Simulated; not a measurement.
# CHClSi (singlet): one geometry, many settings at a displaced geometry (v1)

Aim: run CHClSi (singlet) at one geometry under a spread of methods and options, and see what each costs and gives.

Computed with an electronic-structure code, Gaussian basis. Level: the settings change from run to run.

11 further runs of the same task are left out: 3 that didn't finish, 8 set aside as unsound or not needed. Runs told in other sessions of the task aren't counted.

## 1. What is computed

The geometry is a PBE0/def2-TZVP stationary point (not a proven minimum) with its atoms shifted at random (size 0.040 Å).

4 atoms, charge 0, spin multiplicity 1.

Atoms are counted from 1 here; the program's logs count them from 0.

Bond lengths: Cl1–C2 1.805 Å, C2–Si3 1.696 Å, C2–H4 1.073 Å. Angles: Cl1–C2–Si3 94.9°, Cl1–C2–H4 114.0°, Si3–C2–H4 151.0°.

As a file:

```xyz
4
charge 0, multiplicity 1
Cl   -0.0164   -0.2093    1.1754
C    -0.0173    0.9663   -0.1941
Si    0.0307   -0.2206   -1.4047
H    -0.0721    1.9931    0.1124
```

## 2. MP2 on UHF/cc-pVDZ

in.yaml

```yaml
crystal:
  periodic: [false, false, false]
  atoms:
    - {symbol: Cl, position_ang: [-0.016427, -0.209292, 1.175393]}
    - {symbol: C, position_ang: [-0.017260, 0.966265, -0.194139]}
    - {symbol: Si, position_ang: [0.030704, -0.220556, -1.404738]}
    - {symbol: H, position_ang: [-0.072073, 1.993097, 0.112421]}
basis:
  gaussian: {orbitals: cc-pVDZ, fitting: {mean_field: def2-universal-jkfit}}
magnetization: {spin_polarized: true, initial_magnetization: 0}
correlation: {method: mp2, electrons: outside_noble_gas}
```

Run with:

```console
> dft run in.yaml --threads 1 --pin off --events-out ev --progress --plain --max-ram 2393MiB
```

Output:

```text
Functional definition: HF
  name "HF"
  cite "Fock, Z. Phys. 61, 126 (1930) doi:10.1007/BF01340294"
  parent pbe
  exchange = exact_x
  correlation = 0
349 factors; integrals over basis functions are off by at most 2.3e-1 eV
mean field evaluation 1: about -21408.2870 eV, gradient 1.3e1 eV
mean field evaluation 2: about -21409.1802 eV, gradient 7.4e0 eV
mean field evaluation 4: about -21409.5128 eV, gradient 4.3e-1 eV
mean field evaluation 8: about -21409.5592 eV, gradient 6.0e-1 eV
mean field evaluation 16: about -21409.5286 eV, gradient 5.8e-1 eV
mean field evaluation 32: about -21409.0761 eV, gradient 7.3e0 eV
mean field -21409.58131056 eV, -786.7876012277 hartree, gradient 2.1e-6 eV, S^2 0.318711; 7 other end points of the search recorded, 0 dependent functions left out
11 core orbitals not correlated: weight in the atoms' cores, before any rotation towards them, 1.000 or more for the frozen orbitals, at most 0.000 for the correlated occupied ones
reference -21409.58131056 eV, -786.7876012277 hartree; 8, 8 occupied and 36, 36 virtual orbitals, 349 factors
second order -9.04030880 eV of doubles, -0.00000000 eV of singles
Total energy: -21418.62161937 eV, -787.1198264486 hartree
```

Wall time 2 s (1 thread of Arm Neoverse N1, shared host).

From the report: ⟨S²⟩ of the determinant 0.319 (pure singlet: 0.00).

## 3. CCSD(T) on RHF/cc-pVDZ

in.yaml

```yaml
crystal:
  periodic: [false, false, false]
  atoms:
    - {symbol: Cl, position_ang: [-0.016427, -0.209292, 1.175393]}
    - {symbol: C, position_ang: [-0.017260, 0.966265, -0.194139]}
    - {symbol: Si, position_ang: [0.030704, -0.220556, -1.404738]}
    - {symbol: H, position_ang: [-0.072073, 1.993097, 0.112421]}
basis:
  gaussian: {orbitals: cc-pVDZ}
magnetization: {spin_polarized: false}
correlation: {method: ccsd_t, electrons: outside_noble_gas}
scf: {lower_state_search: off}
output: {forces: true}
```

Same command.

Output:

```text
Functional definition: HF
  name "HF"
  cite "Fock, Z. Phys. 61, 126 (1930) doi:10.1007/BF01340294"
  parent pbe
  exchange = exact_x
  correlation = 0
these checks for a lower state are left out or cut short: starts, cluster_reference, orbital_swaps, neighbouring_geometries, increment
557 factors; integrals over basis functions are off by at most 1.1e-3 eV
mean field evaluation 1: about -21408.2259 eV, gradient 1.8e1 eV
mean field evaluation 2: about -21408.2916 eV, gradient 1.8e1 eV
mean field evaluation 4: about -21409.4827 eV, gradient 2.6e0 eV
mean field evaluation 8: about -21409.5175 eV, gradient 2.0e-1 eV
mean field -21409.51811473 eV, -786.7852788239 hartree, gradient 1.1e-6 eV, S^2 0.000000; 0 other end points of the search recorded, 0 dependent functions left out; unrestricted orbitals would lower it
11 core orbitals not correlated: weight in the atoms' cores, before any rotation towards them, 1.000 or more for the frozen orbitals, at most 0.000 for the correlated occupied ones
reference -21409.51811473 eV, -786.7852788239 hartree; 8, 8 occupied and 36, 36 virtual orbitals, 557 factors
second order -9.47410960 eV of doubles, -0.00000000 eV of singles
cycle   1  -9.94337226 eV  change   -4.7e-1 eV  update   9.3e-2
cycle   2  -10.28069290 eV  change   -3.4e-1 eV  update   3.3e-2
cycle   3  -10.36176804 eV  change   -8.1e-2 eV  update   1.7e-2
cycle   4  -10.35733719 eV  change    4.4e-3 eV  update   5.2e-3
cycle   5  -10.35836738 eV  change   -1.0e-3 eV  update   2.4e-3
cycle   6  -10.35855614 eV  change   -1.9e-4 eV  update   8.2e-4
cycle   7  -10.35835383 eV  change    2.0e-4 eV  update   2.9e-4
cycle   8  -10.35838700 eV  change   -3.3e-5 eV  update   9.3e-5
cycle   9  -10.35837573 eV  change    1.1e-5 eV  update   3.3e-5
cycle  10  -10.35836322 eV  change    1.3e-5 eV  update   1.3e-5
cycle  11  -10.35836892 eV  change   -5.7e-6 eV  update   6.4e-6
cycle  12  -10.35836892 eV  change   -5.6e-9 eV  update   3.5e-6
cycle  13  -10.35837184 eV  change   -2.9e-6 eV  update   2.0e-6
perturbative correction -0.39861166 eV, -0.0146487082 hartree
the calculation of the forces begins
mean field evaluation 16: about -21409.5181 eV, gradient 1.1e-6 eV
Total energy: -21420.27509823 eV, -787.1805906762 hartree
Atom 0 at    -0.016427    -0.209292     1.175393 Å, force     0.003141    -0.325510     0.711298 eV/Å
Atom 1 at    -0.017260     0.966265    -0.194139 Å, force    -0.063926     0.732126     0.622004 eV/Å
Atom 2 at     0.030704    -0.220556    -1.404738 Å, force     0.071341    -1.179374    -1.546810 eV/Å
Atom 3 at    -0.072073     1.993097     0.112421 Å, force    -0.010555     0.772759     0.213508 eV/Å
Dipole moment:    -0.008003     0.151880    -0.148327 e Å
Checks for a lower state left out: starts, cluster_reference, orbital_swaps, neighbouring_geometries, increment
```

Wall time 4.2 s (1 thread of Arm Neoverse N1, shared host).

From the report: correlation -10.7570 eV; T1 0.017; largest double amplitude 0.12.

## 4. HF/cc-pVDZ

Edit in.yaml of step 3 so:

```diff
@@ -10,4 +10,4 @@
 magnetization: {spin_polarized: false}
-correlation: {method: ccsd_t, electrons: outside_noble_gas}
-scf: {lower_state_search: off}
-output: {forces: true}
+hamiltonian: {xc: hf}
+accuracy: high
+output: {forces: true, orbitals: {seedname: orbitals}}
```

Same command.

Output:

```text
Functional definition: HF
  name "HF"
  cite "Fock, Z. Phys. 61, 126 (1930) doi:10.1007/BF01340294"
  parent pbe
  exchange = exact_x
  correlation = 0
1212 factors; integrals over basis functions are off by at most 3.3e-9 eV
mean field evaluation 1: about -21408.2291 eV, gradient 1.8e1 eV
mean field evaluation 2: about -21408.2917 eV, gradient 1.8e1 eV
mean field evaluation 4: about -21409.4831 eV, gradient 2.6e0 eV
mean field evaluation 8: about -21409.5176 eV, gradient 2.0e-1 eV
mean field evaluation 16: about -21409.5182 eV, gradient 2.2e-8 eV
mean field -21409.51821897 eV, -786.7852826543 hartree, gradient 2.4e-8 eV, S^2 0.000000; 0 other end points of the search recorded, 0 dependent functions left out
the calculation of the forces begins
reference -21409.51821897 eV, -786.7852826543 hartree; 19, 19 occupied and 36, 36 virtual orbitals, 1212 factors
Total energy: -21409.51821897 eV, -786.7852826543 hartree
Atom 0 at    -0.016427    -0.209292     1.175393 Å, force    -0.000074    -0.202124     0.821719 eV/Å
Atom 1 at    -0.017260     0.966265    -0.194139 Å, force    -0.062876     0.133973    -0.199339 eV/Å
Atom 2 at     0.030704    -0.220556    -1.404738 Å, force     0.034930    -0.084577    -0.667427 eV/Å
Atom 3 at    -0.072073     1.993097     0.112421 Å, force     0.028020     0.152728     0.045047 eV/Å
Dipole moment:    -0.006161     0.143531    -0.309798 e Å
```

It took 3.1 s on 1 thread of Arm Neoverse N1, shared host.

## 5. CISD/def2-SVP

Edit in.yaml of step 4 so:

```diff
@@ -8,6 +8,4 @@
 basis:
-  gaussian: {orbitals: cc-pVDZ}
-magnetization: {spin_polarized: false}
-hamiltonian: {xc: hf}
+  gaussian: {orbitals: def2-SVP}
+correlation: {active_space: {ras: {orbitals: [8, 0, 36], electrons: 16, max_holes: 2, max_particles: 2}, fixed_orbitals: true}}
 accuracy: high
-output: {forces: true, orbitals: {seedname: orbitals}}
```

Same command.

Output:

```text
Functional definition: HF
  name "HF"
  cite "Fock, Z. Phys. 61, 126 (1930) doi:10.1007/BF01340294"
  parent pbe
  exchange = exact_x
  correlation = 0
1089 factors; integrals over basis functions are off by at most 3.7e-9 eV
mean field evaluation 1: about -21400.7550 eV, gradient 1.9e1 eV
mean field evaluation 2: about -21400.7636 eV, gradient 1.9e1 eV
mean field evaluation 4: about -21401.9582 eV, gradient 2.6e0 eV
mean field evaluation 8: about -21401.9903 eV, gradient 6.8e-4 eV
mean field -21401.99029033 eV, -786.5086363795 hartree, gradient 5.5e-8 eV, S^2 0.000000; 0 other end points of the search recorded, 0 dependent functions left out
reference -21401.99029033 eV, -786.5086363795 hartree; 19, 19 occupied and 36, 36 virtual orbitals, 1089 factors
state -21411.04783560 eV, -786.8414950288 hartree
Total energy: -21411.04783560 eV, -786.8414950288 hartree
```

Run time: 4.8 s. Hardware: 1 thread of Arm Neoverse N1, shared host.

From the report: 118,801 determinants.

## 6. CCSD(T) on RHF/cc-pVDZ

Edit in.yaml of step 5 so:

```diff
@@ -8,4 +8,4 @@
 basis:
-  gaussian: {orbitals: def2-SVP}
-correlation: {active_space: {ras: {orbitals: [8, 0, 36], electrons: 16, max_holes: 2, max_particles: 2}, fixed_orbitals: true}}
-accuracy: high
+  gaussian: {orbitals: cc-pVDZ}
+magnetization: {spin_polarized: false}
+correlation: {method: ccsd_t, electrons: all}
```

Launched as before.

Output:

```text
Functional definition: HF
  name "HF"
  cite "Fock, Z. Phys. 61, 126 (1930) doi:10.1007/BF01340294"
  parent pbe
  exchange = exact_x
  correlation = 0
557 factors; integrals over basis functions are off by at most 1.1e-3 eV
mean field evaluation 1: about -21408.2259 eV, gradient 1.8e1 eV
mean field evaluation 2: about -21408.2916 eV, gradient 1.8e1 eV
mean field evaluation 4: about -21409.4827 eV, gradient 2.6e0 eV
mean field evaluation 8: about -21409.5175 eV, gradient 2.0e-1 eV
mean field evaluation 16: about -21409.1123 eV, gradient 1.0e1 eV
mean field -21409.51811473 eV, -786.7852788239 hartree, gradient 1.1e-6 eV, S^2 0.000000; 0 other end points of the search recorded, 0 dependent functions left out; unrestricted orbitals would lower it
reference -21409.51811473 eV, -786.7852788239 hartree; 19, 19 occupied and 36, 36 virtual orbitals, 557 factors
second order -9.88638211 eV of doubles, -0.00000000 eV of singles
cycle   1  -10.31213078 eV  change   -4.3e-1 eV  update   9.3e-2
cycle   2  -10.64980032 eV  change   -3.4e-1 eV  update   3.3e-2
cycle   3  -10.73145506 eV  change   -8.2e-2 eV  update   1.7e-2
cycle   4  -10.72628507 eV  change    5.2e-3 eV  update   5.1e-3
cycle   5  -10.72739208 eV  change   -1.1e-3 eV  update   2.5e-3
cycle   6  -10.72770882 eV  change   -3.2e-4 eV  update   8.2e-4
cycle   7  -10.72745850 eV  change    2.5e-4 eV  update   3.0e-4
cycle   8  -10.72748791 eV  change   -2.9e-5 eV  update   9.4e-5
cycle   9  -10.72748448 eV  change    3.4e-6 eV  update   3.3e-5
perturbative correction -0.41172354 eV, -0.0151305612 hartree
Total energy: -21420.65732276 eV, -787.1946371685 hartree
```

It took 5.5 s on 1 thread of Arm Neoverse N1, shared host.

From the report: correlation -11.1392 eV; T1 0.011; largest double amplitude 0.12.

## 7. MP2 on RHF/cc-pVDZ

Edit in.yaml of step 6 so:

```diff
@@ -10,2 +10,2 @@
 magnetization: {spin_polarized: false}
-correlation: {method: ccsd_t, electrons: all}
+correlation: {method: mp2, electrons: outside_noble_gas}
```

Launched as before.

Output:

```text
Functional definition: HF
  name "HF"
  cite "Fock, Z. Phys. 61, 126 (1930) doi:10.1007/BF01340294"
  parent pbe
  exchange = exact_x
  correlation = 0
557 factors; integrals over basis functions are off by at most 1.1e-3 eV
mean field evaluation 1: about -21408.2259 eV, gradient 1.8e1 eV
mean field evaluation 2: about -21408.2916 eV, gradient 1.8e1 eV
mean field evaluation 4: about -21409.4827 eV, gradient 2.6e0 eV
mean field evaluation 8: about -21409.5175 eV, gradient 2.0e-1 eV
mean field -21409.51811473 eV, -786.7852788239 hartree, gradient 1.1e-6 eV, S^2 0.000000; 0 other end points of the search recorded, 0 dependent functions left out; unrestricted orbitals would lower it
mean field evaluation 16: about -21409.4477 eV, gradient 6.6e0 eV
11 core orbitals not correlated: weight in the atoms' cores, before any rotation towards them, 1.000 or more for the frozen orbitals, at most 0.000 for the correlated occupied ones
reference -21409.51811473 eV, -786.7852788239 hartree; 8, 8 occupied and 36, 36 virtual orbitals, 557 factors
second order -9.47410960 eV of doubles, -0.00000000 eV of singles
Total energy: -21418.99222433 eV, -787.1334459299 hartree
```

It took 0.84 s on 1 thread of Arm Neoverse N1, shared host.

## 8. BCCD(T)/def2-SVP

Edit in.yaml of step 7 so:

```diff
@@ -8,4 +8,5 @@
 basis:
-  gaussian: {orbitals: cc-pVDZ}
-magnetization: {spin_polarized: false}
-correlation: {method: mp2, electrons: outside_noble_gas}
+  gaussian: {orbitals: def2-SVP}
+magnetization: {spin_polarized: true, initial_magnetization: 0}
+hamiltonian: {xc: {name: B3LYP}}
+correlation: {method: bccd_t, electrons: outside_noble_gas}
```

The command is unchanged.

Output:

```text
Functional definition: B3LYP
  name "B3LYP"
  cite "Stephens, Devlin, Chabalowski & Frisch, J. Phys. Chem. 98, 11623 (1994) doi:10.1021/j100096a001"
  cite "Becke, Phys. Rev. A 38, 3098 (1988) doi:10.1103/PhysRevA.38.3098"
  cite "Lee, Yang & Parr, Phys. Rev. B 37, 785 (1988) doi:10.1103/PhysRevB.37.785"
  cite "Vosko, Wilk & Nusair, Can. J. Phys. 58, 1200 (1980) doi:10.1139/p80-159"
  parameter a0 = 0.2
  parameter ax = 0.72
  parameter ac = 0.81
  exchange = (1 - a0 - ax)*slater_x + ax*b88_x + a0*exact_x
  correlation = (1 - ac)*vwn_rpa_c + ac*lyp_c
525 factors; integrals over basis functions are off by at most 9.3e-4 eV
mean field evaluation 1: about -21437.9908 eV, gradient 3.4e1 eV
mean field evaluation 2: about -21438.0512 eV, gradient 3.4e1 eV
mean field evaluation 4: about -21444.0350 eV, gradient 6.9e0 eV
mean field evaluation 8: about -21444.4050 eV, gradient 1.6e-1 eV
mean field evaluation 16: about -21444.4052 eV, gradient 2.6e-5 eV
mean field evaluation 32: about -21442.7453 eV, gradient 2.8e0 eV
mean field -21444.40522244 eV, -788.0673563847 hartree, gradient 3.0e-6 eV, S^2 0.000000; 3 other end points of the search recorded, 0 dependent functions left out
11 core orbitals not correlated: weight in the atoms' cores, before any rotation towards them, 1.000 or more for the frozen orbitals, at most 0.000 for the correlated occupied ones
reference -21401.52383681 eV, -786.4914945290 hartree; 8, 8 occupied and 36, 36 virtual orbitals, 525 factors
second order -9.80667809 eV of doubles, -0.29344734 eV of singles
cycle   1  -10.18629517 eV  change   -1.0e-1 eV  update   9.9e-2
cycle   2  -10.48288422 eV  change   -3.0e-1 eV  update   3.8e-2
cycle   3  -10.59255293 eV  change   -1.1e-1 eV  update   1.6e-2
cycle   4  -10.59996929 eV  change   -7.4e-3 eV  update   5.6e-3
cycle   5  -10.59976151 eV  change    2.1e-4 eV  update   2.2e-3
cycle   6  -10.59982553 eV  change   -6.4e-5 eV  update   8.5e-4
cycle   7  -10.59969235 eV  change    1.3e-4 eV  update   3.5e-4
cycle   8  -10.59979074 eV  change   -9.8e-5 eV  update   1.7e-4
cycle   9  -10.59980904 eV  change   -1.8e-5 eV  update   5.5e-5
cycle  10  -10.59979232 eV  change    1.7e-5 eV  update   1.9e-5
perturbative correction -0.41755419 eV, -0.0153448333 hartree
Total energy: -21412.54118331 eV, -786.8963745451 hartree
```

Run time: 8.5 s. Hardware: 1 thread of Arm Neoverse N1, shared host.

From the report: ⟨S²⟩ of the determinant 0.000 (pure singlet: 0.00); correlation -11.0173 eV; largest double amplitude 0.13.

## 9. MP2 on RHF/6-31G*

Edit in.yaml of step 8 so:

```diff
@@ -8,5 +8,5 @@
 basis:
-  gaussian: {orbitals: def2-SVP}
-magnetization: {spin_polarized: true, initial_magnetization: 0}
-hamiltonian: {xc: {name: B3LYP}}
-correlation: {method: bccd_t, electrons: outside_noble_gas}
+  gaussian: {orbitals: "6-31G*"}
+magnetization: {spin_polarized: false}
+correlation: {method: mp2, electrons: outside_noble_gas}
+output: {forces: true}
```

Same command.

Output:

```text
Functional definition: HF
  name "HF"
  cite "Fock, Z. Phys. 61, 126 (1930) doi:10.1007/BF01340294"
  parent pbe
  exchange = exact_x
  correlation = 0
508 factors; integrals over basis functions are off by at most 1.1e-3 eV
mean field evaluation 1: about -21407.2647 eV, gradient 1.7e1 eV
mean field evaluation 2: about -21407.3140 eV, gradient 1.7e1 eV
mean field evaluation 4: about -21408.3118 eV, gradient 2.7e0 eV
mean field evaluation 8: about -21408.3446 eV, gradient 7.1e-4 eV
mean field -21408.34464145 eV, -786.7421544761 hartree, gradient 1.4e-6 eV, S^2 0.000000; 0 other end points of the search recorded, 0 dependent functions left out; unrestricted orbitals would lower it
mean field evaluation 16: about -21408.4271 eV, gradient 2.4e-1 eV
11 core orbitals not correlated: weight in the atoms' cores, before any rotation towards them, 1.000 or more for the frozen orbitals, at most 0.000 for the correlated occupied ones
reference -21408.34464145 eV, -786.7421544761 hartree; 8, 8 occupied and 36, 36 virtual orbitals, 508 factors
second order -9.05401556 eV of doubles, -0.00000000 eV of singles
the calculation of the forces begins
Total energy: -21417.39865701 eV, -787.0748834109 hartree
Atom 0 at    -0.016427    -0.209292     1.175393 Å, force     0.004973     0.024154     0.255094 eV/Å
Atom 1 at    -0.017260     0.966265    -0.194139 Å, force    -0.071575     0.278358     0.680643 eV/Å
Atom 2 at     0.030704    -0.220556    -1.404738 Å, force     0.050063    -0.631271    -0.975220 eV/Å
Atom 3 at    -0.072073     1.993097     0.112421 Å, force     0.016539     0.328758     0.039483 eV/Å
Dipole moment:    -0.009921     0.196598    -0.155014 e Å
```

Wall time 1.4 s (1 thread of Arm Neoverse N1, shared host).

## 10. BCCD/STO-3G

Edit in.yaml of step 9 so:

```diff
@@ -8,5 +8,5 @@
 basis:
-  gaussian: {orbitals: "6-31G*"}
+  gaussian: {orbitals: STO-3G}
 magnetization: {spin_polarized: false}
-correlation: {method: mp2, electrons: outside_noble_gas}
-output: {forces: true}
+hamiltonian: {xc: {name: r2SCAN}}
+correlation: {method: bccd, electrons: all, diis_vectors: 4}
```

Launched as before.

Output:

```text
Functional definition: r2SCAN
  name "r2SCAN"
  cite "Furness, Kaplan, Ning, Perdew & Sun, J. Phys. Chem. Lett. 11, 8208 (2020) doi:10.1021/acs.jpclett.0c02405"
  cite "Furness, Kaplan, Ning, Perdew & Sun, J. Phys. Chem. Lett. 11, 9248 (2020) doi:10.1021/acs.jpclett.0c03077"
  parent r2scan
  parameter k0 = 0.174
  parameter k1 = 0.065
  parameter a1 = 4.9479
  exchange = r2scan_x(k0 = k0, k1 = k1, a1 = a1)
  correlation = r2scan_c
273 factors; integrals over basis functions are off by at most 3.3e-5 eV
mean field evaluation 1: about -21206.7603 eV, gradient 1.9e1 eV
mean field evaluation 2: about -21206.7457 eV, gradient 1.8e1 eV
mean field evaluation 4: about -21208.2637 eV, gradient 1.5e0 eV
mean field evaluation 8: about -21208.2739 eV, gradient 3.3e-2 eV
mean field evaluation 16: about -21208.2740 eV, gradient 1.3e-6 eV
mean field -21208.27395373 eV, -779.3896923153 hartree, gradient 1.3e-6 eV, S^2 0.000000; 0 other end points of the search recorded, 0 dependent functions left out
reference -21171.39648599 eV, -778.0344703720 hartree; 19, 19 occupied and 5, 5 virtual orbitals, 273 factors
second order -3.36147331 eV of doubles, -0.22902495 eV of singles
cycle   1  -3.70088738 eV  change   -1.2e-1 eV  update   9.7e-2
cycle   2  -3.91523577 eV  change   -2.1e-1 eV  update   4.0e-2
cycle   3  -4.04391701 eV  change   -1.3e-1 eV  update   2.3e-2
cycle   4  -4.06677480 eV  change   -2.3e-2 eV  update   7.7e-3
cycle   5  -4.07039138 eV  change   -3.6e-3 eV  update   2.9e-3
cycle   6  -4.06980857 eV  change    5.8e-4 eV  update   6.6e-4
cycle   7  -4.06951677 eV  change    2.9e-4 eV  update   2.8e-4
cycle   8  -4.06961177 eV  change   -9.5e-5 eV  update   1.1e-4
cycle   9  -4.06971548 eV  change   -1.0e-4 eV  update   4.2e-5
cycle  10  -4.06972396 eV  change   -8.5e-6 eV  update   1.6e-5
Total energy: -21175.46620995 eV, -778.1840299691 hartree
```

Wall time 3.2 s (1 thread of Arm Neoverse N1, shared host).

From the report: correlation -4.0697 eV; largest double amplitude 0.22.

## 11. All runs side by side

```
                               level         correlated  functions  energy (eV)    time
                  MP2 on UHF/cc-pVDZ  outside noble gas         55  -21418.6216     2 s
              CCSD(T) on RHF/cc-pVDZ  outside noble gas         55  -21420.2751   4.2 s
                          HF/cc-pVDZ                            55  -21409.5182   3.1 s
                       CISD/def2-SVP  outside noble gas         55  -21411.0478   4.8 s
              CCSD(T) on RHF/cc-pVDZ                all         55  -21420.6573   5.5 s
                  MP2 on RHF/cc-pVDZ  outside noble gas         55  -21418.9922  0.84 s
BCCD(T)/def2-SVP (on B3LYP orbitals)  outside noble gas         55  -21412.5412   8.5 s
                   MP2 on RHF/6-31G*  outside noble gas         55  -21417.3987   1.4 s
    BCCD/STO-3G (on r2SCAN orbitals)                all         24  -21175.4662   3.2 s
```

## 12. Outcome

| quantity | value |
| --- | --- |
| runs | 9 |
| quickest | MP2 on RHF/cc-pVDZ, 0.84 s |
| slowest | BCCD(T)/def2-SVP (on B3LYP orbitals), 8.5 s |

**Reading.** Total energies in different bases, with other cores or another treatment of relativity can't be set against each other. BCCD(T)/def2-SVP (on B3LYP orbitals) took 10 times as long as MP2 on RHF/cc-pVDZ; the jobs differ in more than the method.
